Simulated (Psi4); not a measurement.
**r2SCAN/6-31G(d) (spherical functions) run of C4H8 (isobutene)**

What is the vertical singlet–triplet gap of C4H8 (isobutene) at r2SCAN/6-31G* (spherical functions)? 

Program for the calculation: Psi4 1.11.

2 further runs of the same task are left out: 2 set aside as unsound or not needed.

**Measured values to compare with.**

From NIST CCCBDB, for the gas: dipole moment 0.5 D.

The runs below are set against these values where they give the same quantity.

**1. The system as given**

C4H8: 12 atoms, total charge 0, spin state singlet. As SMILES, `C=C(C)C`. Geometry: relaxed at PBE0-D4/def2-TZVP.

Bond lengths: C1–C2 1.329 Å, C2–C3 1.496 Å, C2–C4 1.496 Å, C1–H5 1.085 Å, C1–H6 1.085 Å, C3–H7 1.095 Å, C3–H8 1.091 Å, C3–H9 1.095 Å, C4–H10 1.095 Å, C4–H11 1.091 Å, C4–H12 1.095 Å. Some angles: C1–C2–C3 122.2°, C1–C2–C4 122.2°, C3–C2–C4 115.7°, C2–C1–H5 121.4°, C2–C1–H6 121.4°, C2–C3–H7 110.8°, C2–C3–H8 111.8°, C2–C3–H9 110.8°, C2–C4–H10 110.8°, C2–C4–H11 111.8°.

**2. The energy at r2SCAN/6-31G(d) (spherical functions)**

Input file c4h8.py:

```python
import psi4

psi4.set_memory('1600 MB')
psi4.set_num_threads(1)
psi4.core.set_output_file('run.log', False)

geom = psi4.geometry("""
C
C 1 1.329051
C 2 1.495681 1 122.16056
C 2 1.495682 1 122.16141 3 -179.97929
H 1 1.084543 2 121.44414 3 -179.99517
H 1 1.084547 5 117.11165 2 -179.952
H 3 1.095256 2 110.76982 1 121.05516
H 3 1.090552 7 108.3979 2 123.0409
H 3 1.095267 8 108.39722 7 -115.20271
H 4 1.095267 2 110.76898 1 -121.04737
H 4 1.090555 10 108.3974 2 -123.0414
H 4 1.095264 11 108.39751 10 115.20229
symmetry c1
no_reorient
no_com
""")

psi4.set_options({
    'puream': True,
    'e_convergence': 1e-09,
    'd_convergence': 1e-08,
    'scf_type': 'pk',
    'dft_radial_points': 99,
    'dft_spherical_points': 590,
})

E, wfn = psi4.energy('r2scan/6-31G*', return_wfn=True)
psi4.oeprop(wfn, 'QUADRUPOLE', 'MULLIKEN_CHARGES', 'MAYER_INDICES')
print(f'total energy {E:.8f} hartree = {E * 27.211386:.5f} eV')
```

Run with:

```console
$ python c4h8.py
```

run.log:

```text
[...]
  Running in c1 symmetry.
[...]
  Nuclear repulsion =  120.176033223051093
[...]
  Multiplicity = 1
[...]
  Nalpha       = 16
  Nbeta        = 16
[...]
    Number of basis functions: 72
[...]
   @RKS iter   1:  -156.71549974643531   -2.29777e-01   1.16351e-02 DIIS/ADIIS
[...]
   @RKS iter  10:  -157.10884821580041   -2.51532e-11   9.38412e-09 DIIS
[...]
    Orbital Energies [Eh]
    ---------------------
    Doubly Occupied:
       1A    -10.046572     2A    -10.028843     3A    -10.028818
       4A    -10.016982     5A     -0.769877     6A     -0.657685
       7A     -0.642160     8A     -0.487963     9A     -0.417309
      10A     -0.408434    11A     -0.398763    12A     -0.352193
      13A     -0.335480    14A     -0.327370    15A     -0.303461
      16A     -0.215175
[...]
  @RKS Final Energy:  -157.10884821580041
   => Energetics <=
    Nuclear Repulsion Energy =            120.1760332230510926
    One-Electron Energy =                -447.6036985346701158
    Two-Electron Energy =                 194.9094428540958859
    DFT Exchange-Correlation Energy =     -24.5906257582772803
    Empirical Dispersion Energy =           0.0000000000000000
    VV10 Nonlocal Energy =                  0.0000000000000000
    Total Energy =                       -157.1088482158004069
[...]
 Multipole Moments:
 ------------------------------------------------------------------------------------
     Multipole            Electronic (a.u.)      Nuclear  (a.u.)        Total (a.u.)
 ------------------------------------------------------------------------------------
 L = 1.  Multiply by 2.5417464519 to convert [e a0] to [Debye]
 Dipole X            :          0.0001375           -0.0000174            0.0001201
 Dipole Y            :          0.0000216           -0.0000212            0.0000005
 Dipole Z            :         -1.2160810            1.4392622            0.2231812
 Magnitude           :                                                    0.2231813
 L = 2.  Multiply by 1.3450342976 to convert [e a0^2] to [Debye ang]
 Quadrupole XX       :        -31.5426884           10.9992002          -20.5434882
 Quadrupole XY       :          0.0223581           -0.0228394           -0.0004813
[...]
  Mulliken Charges: (a.u.)
   Center  Symbol    Alpha    Beta     Spin     Total
       1     C     3.22480  3.22480  0.00000 -0.44961
       2     C     2.89037  2.89037  0.00000  0.21925
       3     C     3.29262  3.29262  0.00000 -0.58524
       4     C     3.29262  3.29262  0.00000 -0.58524
       5     H     0.42160  0.42160  0.00000  0.15680
       6     H     0.42160  0.42160  0.00000  0.15680
       7     H     0.40970  0.40970  0.00000  0.18059
       8     H     0.40879  0.40879  0.00000  0.18242
       9     H     0.40970  0.40970  0.00000  0.18061
      10     H     0.40970  0.40970  0.00000  0.18060
      11     H     0.40879  0.40879  0.00000  0.18242
[...]
```

On the terminal:

```text
total energy -157.10884822 hartree = -4275.14951 eV
```

Wall time 30 s (1 thread of Intel Xeon 6975P-C (Granite Rapids), shared host); peak memory 1.1 GiB.

**3. The triplet: energy and gradient at U-r2SCAN/6-31G(d) (spherical functions)**

Input file c4h8.xyz:

```xyz
12
C4H8
C     -0.574120     1.411480    -0.250890
C     -0.080110     0.196690    -0.034980
C      0.052960    -0.375770     1.340390
C      0.379100    -0.686080    -1.151630
H     -0.665480     1.815140    -1.253360
H     -0.904100     2.041770     0.567700
H     -0.516670    -1.306910     1.430310
H     -0.299190     0.318290     2.104310
H      1.096630    -0.627710     1.556930
H     -0.178340    -1.628870    -1.155760
H      0.254300    -0.208180    -2.123920
H      1.435040    -0.949860    -1.029100
```

Input file calc.py:

```python
import psi4

psi4.set_memory('1600 MB')
psi4.set_num_threads(1)
psi4.set_output_file('run.log', False)

with open('c4h8.xyz') as f:
    atoms = ''.join(f.readlines()[2:])
geom = psi4.geometry('0 3\n' + atoms + 'symmetry c1')

options = {'basis': '6-31G*', 'reference': 'uks', 'puream': True, 'e_convergence': 1e-09, 'd_convergence': 1e-08, 'scf_type': 'pk', 'dft_radial_points': 99, 'dft_spherical_points': 590, 'maxiter': 100}
psi4.set_options(options)

e_tot = psi4.gradient('r2scan')
print('gradient / Eh bohr^-1')
print(e_tot.np.round(6))
for k, v in sorted(psi4.core.scalar_variables().items()):
    print(f'{k:45s} {v:18.10f}')
```

Run with:

```console
$ python calc.py
```

run.log (excerpt; [...] marks lines left out):

```text
[...]
  Running in c1 symmetry.
[...]
  Nuclear repulsion =  120.176034512544092
[...]
  Multiplicity = 3
[...]
  Nalpha       = 17
  Nbeta        = 15
[...]
    Number of basis functions: 72
[...]
   @UKS iter   1:  -156.56061749037619   -7.48949e-02   1.15324e-02 DIIS/ADIIS
[...]
   @UKS iter  13:  -156.95395027189716   -3.97904e-13   3.06738e-09 DIIS
[...]
   @S^2 Observed:                2.011446901E+00
[...]
  @UKS Final Energy:  -156.95395027189716
   => Energetics <=
    Nuclear Repulsion Energy =            120.1760345125440921
    One-Electron Energy =                -447.3968232673207126
    Two-Electron Energy =                 194.9356672142322395
    DFT Exchange-Correlation Energy =     -24.6688287313527965
    Empirical Dispersion Energy =           0.0000000000000000
    VV10 Nonlocal Energy =                  0.0000000000000000
    Total Energy =                       -156.9539502718971562
[...]
 Multipole Moments:
[...]
  -Total Gradient:
     Atom            X                  Y                   Z
    ------   -----------------  -----------------  -----------------
       1        0.073904658975    -0.181773839158     0.032304590505
       2       -0.076147197422     0.187268359361    -0.033282828330
       3        0.002285865426    -0.007754272656     0.012396386842
       4        0.005123124340    -0.010430375518    -0.009161099903
       5        0.001324772643    -0.003176969720     0.000125884874
       6        0.001222334497    -0.003063962657     0.000986722443
       7        0.002524148446     0.006714680480    -0.003578007052
       8        0.000973763387    -0.001611523541    -0.003764449567
       9       -0.006044824038     0.003105098103    -0.004254345690
      10        0.001742080640     0.007452460479     0.002375396496
      11       -0.000063812878    -0.000624651009     0.004158900095
      12       -0.006824551449     0.003846013576     0.001701610151
[...]
```

The script printed:

```text
gradient / Eh bohr^-1
[[ 7.39050e-02 -1.81774e-01  3.23050e-02]
 [-7.61470e-02  1.87268e-01 -3.32830e-02]
 [ 2.28600e-03 -7.75400e-03  1.23960e-02]
 [ 5.12300e-03 -1.04300e-02 -9.16100e-03]
 [ 1.32500e-03 -3.17700e-03  1.26000e-04]
 [ 1.22200e-03 -3.06400e-03  9.87000e-04]
 [ 2.52400e-03  6.71500e-03 -3.57800e-03]
 [ 9.74000e-04 -1.61200e-03 -3.76400e-03]
 [-6.04500e-03  3.10500e-03 -4.25400e-03]
 [ 1.74200e-03  7.45200e-03  2.37500e-03]
 [-6.40000e-05 -6.25000e-04  4.15900e-03]
 [-6.82500e-03  3.84600e-03  1.70200e-03]]
CURRENT ENERGY                                   -156.9539502719
CURRENT REFERENCE ENERGY                         -156.9539502719
DD SOLVATION ENERGY                                 0.0000000000
DFT FUNCTIONAL TOTAL ENERGY                      -156.9539502719
DFT TOTAL ENERGY                                 -156.9539502719
DFT VV10 ENERGY                                     0.0000000000
DFT XC ENERGY                                     -24.6688287314
GRID ELECTRONS ALPHA                               16.9999999518
GRID ELECTRONS BETA                                14.9999998609
GRID ELECTRONS TOTAL                               31.9999998127
NUCLEAR REPULSION ENERGY                          120.1760345125
ONE-ELECTRON ENERGY                              -447.3968232673
PCM POLARIZATION ENERGY                             0.0000000000
PE ENERGY                                           0.0000000000
SCF ITERATION ENERGY                             -156.9539502719
SCF ITERATIONS                                     13.0000000000
SCF TOTAL ENERGY                                 -156.9539502719
TWO-ELECTRON ENERGY                               194.9356672142
XC GRID RADIAL POINTS                              99.0000000000
XC GRID SPHERICAL POINTS                          590.0000000000
XC GRID TOTAL POINTS                           655269.0000000000
```

It took 57 s on 1 thread of Intel Xeon 6975P-C (Granite Rapids), shared host; peak memory 1.1 GiB.

**4. Outcome**

At r2SCAN/6-31G* (spherical functions):

| quantity | value |
| --- | --- |
| singlet: total energy | -157.10885 Eh |
| singlet: dipole moment | 0.57 D |
| singlet: HOMO energy | -5.86 eV |
| singlet: LUMO energy | 0.23 eV |
| singlet: HOMO–LUMO gap | 6.08 eV |
| triplet: total energy | -156.95395 Eh |
| triplet: dipole moment | 0.22 D |
| triplet: HOMO energy (highest over α and β) | -1.53 eV |
| triplet: ⟨S²⟩ | 2.011 |
| triplet: largest force on an atom | 10.535 eV/Å |
| vertical energy of the triplet above the singlet | 4.215 eV |

At this shape the triplet lies 4.21 eV (407 kJ/mol) above the singlet. At r2SCAN/6-31G*: Experiment gives 0.50 D for the dipole moment (NIST CCCBDB), so the computed value is 0.07 D (13 %) too high.
